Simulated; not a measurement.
Problem. CoSi$_{2}$ (fluorite or antifluorite type, Fm-3m) is relaxed with plane-wave PAW LDA. What lattice parameters of the conventional cell result?

Solution. a = 5.274 Å.

Problem. Is it a metal or does it have a gap at this level?

Solution. No gap at this level.

Measured, for comparison: a (Å) 5.365 [room temperature; as given in Ganesh Hegde, R. Chris Bowen, Applied Physics Letters (2014), arXiv:1405.1317] against 5.274. The calculation is for a static lattice.

Symmetry was held in the LDA relaxation; phonons on a q-mesh show no instability. No spin polarisation was allowed.

Potentials: the later of the program's two PAW sets.
